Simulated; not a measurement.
With PBE (plane waves, PAW), PtS$_{2}$ in the CdI2 type structure (P-3m1) relaxes to a = 3.577 Å, c = 6.488 Å. Pt has 6 nearest neighbours from 2.40 Å (octahedral); S has 3 nearest neighbours from 2.40 Å (trigonal pyramidal). Against the elements it lies at -0.38 eV/atom, with no fitted shifts.

The Kohn–Sham gap is 1.47 eV (indirect). Electrons at the band edge weigh 0.25, 0.61, 0.96 mₑ (principal values). The hole mass is 0.44, 1.5, 4.2 mₑ (principal values).

Measured, for comparison: gap (eV) 0.70 [bulk, cited; temperature not stated; as given in Two-dimensional noble-metal chalcogenides and phosphochalcogenides, Angew. Chem. Int. Ed. (2020), anie201914886, PMC7463173] against 1.47 (no spin–orbit coupling); a (Å) 3.542 [temperature not stated; as given in Torbjörn Björkman, The Journal of Chemical Physics (2014), arXiv:1406.2436] against 3.577; c (Å) 5.036 [temperature not stated; as given in Torbjörn Björkman, The Journal of Chemical Physics (2014), arXiv:1406.2436] against 6.488 (so far off that another phase or state, or a fault of the measured value, is possible). The calculation is for a static lattice.

The cell was relaxed with PBE under the symmetry of its start. No spin polarisation was allowed. The volume lies over 15 % above that of the usual cell of this phase: another minimum, or an error of the functional. A crystal of weakly bound layers computed without a dispersion correction: the cell and the soft elastic constants depend strongly on that. The references are the lowest solids computed at this level, not always the standard phases. Scalar-relativistic: spin–orbit coupling is off unless named, which matters more the heavier the elements.

Potentials: the later of the program's two PAW sets.
